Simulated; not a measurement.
According to the unnamed program at the r²SCAN level (PAW), SnTe in the rock salt structure (Fm-3m) relaxes to a = 6.376 Å. Sn has 6 nearest neighbours from 3.19 Å (octahedral); Te has 6 nearest neighbours from 3.19 Å (octahedral). Against the elements it lies at -261 meV/atom, with no fitted shifts.

The Kohn–Sham gap is 0.14 eV (direct). The valence maximum lies at L and the conduction minimum at L (4 equivalent valleys). The screened hybrid HSE06 puts the gap at 0.25 eV. Gap from r²SCAN with spin–orbit coupling: 0.09 eV. Electrons at the band edge weigh 0.065, 0.12, 0.12 mₑ (principal values). The hole mass is 0.018, 0.018, 0.068 mₑ (principal values).

An equation-of-state fit gives a bulk modulus of 438 kbar. The relaxed-ion elastic constants in GPa are C11 = 126, C12 = 3.7, C44 = 18.4. The elastic constants imply a Debye temperature near 227 K. Bader charges are Sn +0.70, Te -0.70 e.

Measured, for comparison: gap (eV) 0.30 [bulk gap, ARPES or transport; 0 K or low temperature; 4 K; as given in Yoichi Ando, Journal of the Physical Society of Japan (2013), arXiv:1304.5693] against 0.14 (0.09 with spin–orbit coupling); HSE06 0.25; a (Å) 6.316 [room temperature; as given in Ayanesh Maiti, Ankita Singh, Kartik K. Iyer et al., Applied Physics Letters (2022), arXiv:2109.01420] against 6.376; B₀ (GPa) 37.8 [temperature not stated; as given in Cormac Toher, Corey Oses, Jose J. Plata et al., Physical Review Materials (2017), arXiv:1611.05714] against 43.8. The calculation is for a static lattice.

The r²SCAN relaxation kept the symmetry of its start. At this level the phase is dynamically unstable (imaginary phonons). The references are the lowest solids computed at this level, not always the standard phases. Spin–orbit coupling is left out wherever it is not named.

Potentials: the earlier of the program's two PAW sets. The files were generated under PBE; for other functionals the program regenerates the frozen cores, and for LDA and PBEsol the local potential too.
